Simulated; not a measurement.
Chalcopyrite AgAlS₂, treated with rVV10 (PAW).

Settings: plane-wave cutoff 520 eV, 8×8×8 k mesh, Fermi–Dirac smearing 0.01 eV, no spin polarisation, scalar-relativistic PAW data made under PBE.

Shape and atoms are relaxed at each volume.

The direct gap at Γ against volume; x = 100 ln(V/21.779 Å³). One gap is withheld.

```csv
V (Å³/atom),x,gap (eV)
20.908,-4.08,1.888
21.344,-2.02,1.813
21.779,0.00,1.742
22.215,1.98,1.674
22.651,3.93,?
```

### Question
Fit a straight line to the rows shown, give the volume deformation potential and predict the withheld gap.

### Answer
Means of the 4 rows: x̄ = -1.030, ȳ = 1.7792 eV. Σ(x − x̄)(y − ȳ) = -0.7203 and Σ(x − x̄)² = 20.404, so the slope is -0.0353 eV per unit of x, and dE_g/d ln V = -3.5 eV. At x = 3.93: 1.7792 + (-0.0353) × (3.93 − (-1.030)) = 1.604 eV. The run gives 1.611 eV, 0.007 eV above the line, as the curve bends the same way over all rows.

Measured, for comparison: band gap 3.6 eV (temperature not stated, not corrected to a static lattice, direct or pseudo-direct at Γ; as tabulated in Ghosh et al. (2024), arXiv:2401.16805).

Spin–orbit coupling is not included.

Note: the bulk modulus comes from volumes at which shape and atoms were relaxed.
